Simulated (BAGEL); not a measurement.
# B3LYP/def2-SVP (density fitting with cc-pvqz-jkfit) run of C2H3Cl3 (1,1,1-trichloroethane)

Aim: the energy change on altering one bond length of C2H3Cl3 (1,1,1-trichloroethane) at B3LYP/def2-SVP (density fitting with cc-pvqz-jkfit), from 2 runs. 

The calculation is run with BAGEL 1.2.2.

**The experiment to reproduce.**

NIST CCCBDB quotes, for the gas: dipole moment 1.78 D.

How close the calculation comes is told below.

## (1) The structure to begin with

C2H3Cl3 has 8 atoms, charge 0, and is taken as a singlet. As SMILES, `CC(Cl)(Cl)Cl`. The shape is that of a PBE0-D4/def2-TZVP optimisation.

Bond lengths: C1–C2 1.507 Å, C2–Cl3 1.775 Å, C2–Cl4 1.775 Å, C2–Cl5 1.775 Å, C1–H6 1.090 Å, C1–H7 1.090 Å, C1–H8 1.090 Å. Some angles: C1–C2–Cl3 110.1°, C1–C2–Cl4 110.1°, C1–C2–Cl5 110.1°, Cl3–C2–Cl4 108.9°, Cl3–C2–Cl5 108.9°, Cl4–C2–Cl5 108.9°, C2–C1–H6 109.4°, C2–C1–H7 109.4°, C2–C1–H8 109.4°, H6–C1–H7 109.6°.

## (2) A single-point energy at B3LYP/def2-SVP (density fitting with cc-pvqz-jkfit)

input.json reads:

```json
{ "bagel": [

{
  "title": "molecule",
  "basis": "svp",
  "df_basis": "cc-pvqz-jkfit",
  "angstrom": "true",
  "geometry": [
    { "atom": "C", "xyz": [      -0.203470,      -0.405280,       0.714870 ] },
    { "atom": "C", "xyz": [       0.158810,       0.316350,      -0.557950 ] },
    { "atom": "Cl", "xyz": [      -0.233190,       2.041620,      -0.412700 ] },
    { "atom": "Cl", "xyz": [      -0.747530,      -0.365410,      -1.923650 ] },
    { "atom": "Cl", "xyz": [       1.896280,       0.147470,      -0.880430 ] },
    { "atom": "H", "xyz": [      -1.271490,      -0.294370,       0.901640 ] },
    { "atom": "H", "xyz": [       0.041740,      -1.462340,       0.613230 ] },
    { "atom": "H", "xyz": [       0.358840,       0.021950,       1.545010 ] }
  ]
},

{
  "title": "ks",
  "xc_func": "b3lyp"
},

{
  "title": "print",
  "file": "orbitals.molden",
  "orbitals": "true"
}

]}
```

Command:

```bash
$ BAGEL_NUM_THREADS=1 BAGEL input.json > input.out
```

Log:

```text
* using 1 threads per process

  ===============================================================
  ===============================================================

  *** Geometry ***

  { "atom" : "C", "xyz" : [     -0.384503,     -0.765868,      1.350909 ] },
  { "atom" : "C", "xyz" : [      0.300107,      0.597815,     -1.054373 ] },
  { "atom" : "Cl", "xyz" : [     -0.440665,      3.858103,     -0.779890 ] },
  { "atom" : "Cl", "xyz" : [     -1.412627,     -0.690525,     -3.635172 ] },
  { "atom" : "Cl", "xyz" : [      3.583450,      0.278678,     -1.663772 ] },
  { "atom" : "H", "xyz" : [     -2.402768,     -0.556279,      1.703853 ] },
  { "atom" : "H", "xyz" : [      0.078877,     -2.763422,      1.158837 ] },
  { "atom" : "H", "xyz" : [      0.678109,      0.041479,      2.919646 ] },

  Number of auxiliary basis functions:      809

  Since a DF basis is specified, we compute 2- and 3-index integrals:
    o Being stored without compression. Storage requirement is 0.061 GB

  Number of basis functions:       97
  Number of electrons      :       66

    * METHOD: MOLECULE                             0.82

  *** Kohn-Sham DFT ***

    * Removing 17248 points whose weight is below 1.00e-10
    * Grid points: 102000

  === Nuclear Repulsion ===
   363.0576203550

       - DIIS with orbital gradients will be used.

  === KS iteration (b3lyp / svp) ===
      0      -1422.08804157          0.10156263           0.81
      1      -1344.08342686          0.18191329           0.75
      2      -1388.51961366          0.11963986           0.76
      3      -1447.86076778          0.10793549           0.74
      4      -1449.85247636          0.08316886           0.76
      5      -1456.55138187          0.04427281           0.75
      6      -1457.44236321          0.02962150           0.76
      7      -1457.81222867          0.02015534           0.74
      8      -1458.11065340          0.00733453           0.75
      9      -1458.13389042          0.00515076           0.75
     10      -1458.15401928          0.00044690           0.76
     11      -1458.15426395          0.00009042           0.75
     12      -1458.15426935          0.00002109           0.75
     13      -1458.15426977          0.00000771           0.74
     14      -1458.15426983          0.00000193           0.75
     15      -1458.15426984          0.00000086           0.74
     16      -1458.15426984          0.00000013           0.76
     17      -1458.15426984          0.00000008           0.76
     18      -1458.15426984          0.00000002           0.77
     19      -1458.15426984          0.00000000           0.77
    * SCF iteration converged.

    * Permanent dipole moment:
           (    0.154736,     0.308162,    -0.543661) a.u.

    * METHOD: KS                                  15.76

    * METHOD: PRINT                                0.02

  ===============================================================
```

It took 17 s on 1 thread of Arm Neoverse V1, shared host; peak memory 0.53 GiB.

## (3) The distorted shape at the same level

input.json reads:

```json
{ "bagel": [

{
  "title": "molecule",
  "basis": "svp",
  "df_basis": "cc-pvqz-jkfit",
  "angstrom": "true",
  "geometry": [
    { "atom": "C", "xyz": [      -0.464116,      -0.379946,       0.763247 ] },
    { "atom": "C", "xyz": [      -0.101836,       0.341684,      -0.509573 ] },
    { "atom": "Cl", "xyz": [      -0.493836,       2.066954,      -0.364323 ] },
    { "atom": "Cl", "xyz": [      -1.008176,      -0.340076,      -1.875273 ] },
    { "atom": "Cl", "xyz": [       1.896280,       0.147470,      -0.880430 ] },
    { "atom": "H", "xyz": [      -1.532136,      -0.269036,       0.950017 ] },
    { "atom": "H", "xyz": [      -0.218906,      -1.437006,       0.661607 ] },
    { "atom": "H", "xyz": [       0.098194,       0.047284,       1.593387 ] }
  ]
},

{ "title": "ks", "xc_func": "b3lyp" },

{ "title": "print", "file": "orbitals.molden", "orbitals": "true" }

]}
```

Command:

```bash
$ BAGEL_NUM_THREADS=1 BAGEL input.json > input.out
```

Log:

```text
* using 1 threads per process

  ===============================================================
  ===============================================================

  *** Geometry ***

  { "atom" : "C", "xyz" : [     -0.877052,     -0.717994,      1.442328 ] },
  { "atom" : "C", "xyz" : [     -0.192442,      0.645689,     -0.962953 ] },
  { "atom" : "Cl", "xyz" : [     -0.933215,      3.905977,     -0.688471 ] },
  { "atom" : "Cl", "xyz" : [     -1.905177,     -0.642651,     -3.543752 ] },
  { "atom" : "Cl", "xyz" : [      3.583450,      0.278678,     -1.663772 ] },
  { "atom" : "H", "xyz" : [     -2.895317,     -0.508404,      1.795272 ] },
  { "atom" : "H", "xyz" : [     -0.413672,     -2.715548,      1.250256 ] },
  { "atom" : "H", "xyz" : [      0.185560,      0.089354,      3.011065 ] },

  Number of auxiliary basis functions:      809

  Since a DF basis is specified, we compute 2- and 3-index integrals:
    o Being stored without compression. Storage requirement is 0.061 GB

  Number of basis functions:       97
  Number of electrons      :       66

    * METHOD: MOLECULE                             0.80

  *** Kohn-Sham DFT ***

    * Removing 16855 points whose weight is below 1.00e-10
    * Grid points: 102393

  === Nuclear Repulsion ===
   349.4695852010

       - DIIS with orbital gradients will be used.

  === KS iteration (b3lyp / svp) ===
      0      -1423.05771042          0.09660308           0.76
      1      -1344.38244099          0.17920504           0.71
      2      -1389.43337531          0.11420953           0.71
      3      -1442.93677053          0.12559894           0.70
      4      -1453.49553602          0.06396153           0.70
      5      -1449.77162686          0.06835887           0.69
      6      -1457.61101273          0.02743093           0.69
      7      -1457.76651950          0.01872000           0.70
      8      -1458.11330854          0.00524712           0.72
      9      -1458.13047619          0.00363001           0.71
     10      -1458.14238896          0.00089235           0.71
     11      -1458.14294398          0.00024590           0.70
     12      -1458.14299302          0.00008068           0.70
     13      -1458.14299913          0.00000661           0.69
     14      -1458.14299916          0.00000246           0.69
     15      -1458.14299917          0.00000115           0.71
     16      -1458.14299917          0.00000034           0.71
     17      -1458.14299917          0.00000011           0.71
     18      -1458.14299917          0.00000002           0.71
     19      -1458.14299917          0.00000001           0.71
     20      -1458.14299917          0.00000000           0.70
    * SCF iteration converged.

    * Permanent dipole moment:
           (    0.552677,     0.251512,    -0.588864) a.u.

    * METHOD: KS                                  15.45

    * METHOD: PRINT                                0.02

  ===============================================================
```

Wall time 17 s (1 thread of Arm Neoverse V1, shared host); peak memory 0.53 GiB.

## (4) What came out

At B3LYP/def2-SVP (density fitting with cc-pvqz-jkfit):

| quantity | value |
| --- | --- |
| first shape: total energy | -1458.15427 Eh |
| first shape: dipole moment | 1.64 D |
| first shape: HOMO energy | -8.11 eV |
| first shape: LUMO energy | -0.12 eV |
| first shape: HOMO–LUMO gap | 7.99 eV |
| distorted shape: total energy | -1458.14300 Eh |
| distorted shape: dipole moment | 2.15 D |
| distorted shape: HOMO energy | -8.11 eV |
| distorted shape: LUMO energy | -1.93 eV |
| distorted shape: HOMO–LUMO gap | 6.18 eV |
| energy change with the C2–Cl5 bond stretched from 1.775 to 2.041 Å | 0.307 eV |

What this shows: With the C2–Cl5 bond stretched from 1.775 to 2.041 Å the energy rises by 0.31 eV (7.1 kcal/mol). The first shape isn't relaxed at this level, so the change isn't measured from a minimum. Experiment gives 1.78 D for the dipole moment (NIST CCCBDB), so the computed value is 0.14 D (8 %) too low.
